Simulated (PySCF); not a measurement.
For zinc-blende InSb, Hartree–Fock (GTH pseudopotentials, Gaussian basis; PySCF) gives:

equilibrium lattice constant a: 6.601 Å
bulk modulus: 50.0 GPa
cohesive energy: 1.36 eV/atom

Question: What does MP2 (GTH pseudopotentials, Gaussian basis, In 4d shell left out of the correlation; PySCF) give for the same quantities?

Answer: 
- lattice constant a: 6.567 Å (decreases by 0.5 %)
- bulk modulus: 46.1 GPa (decreases by 7.8 %)
- cohesive energy: 3.02 eV/atom (increases by 1.66 eV/atom)

For comparison: lattice constant a 6.468 Å (measured, static lattice: zero-point anharmonic expansion removed; as tabulated in Mejia-Rodriguez and Trickey (2018), arXiv:1807.09216); bulk modulus 46.1 GPa (measured, 0 K value with the zero-point phonon effect removed; as tabulated in Mejia-Rodriguez and Trickey (2018), arXiv:1807.09216).

Changes are worked out from the printed values.

Unless a cell is named, each level is at its own relaxed cell (Hartree–Fock 35.95, MP2 35.40 Å³/atom).

Levels without +SOC leave out spin–orbit coupling, which shifts energies and cells of such heavy elements.
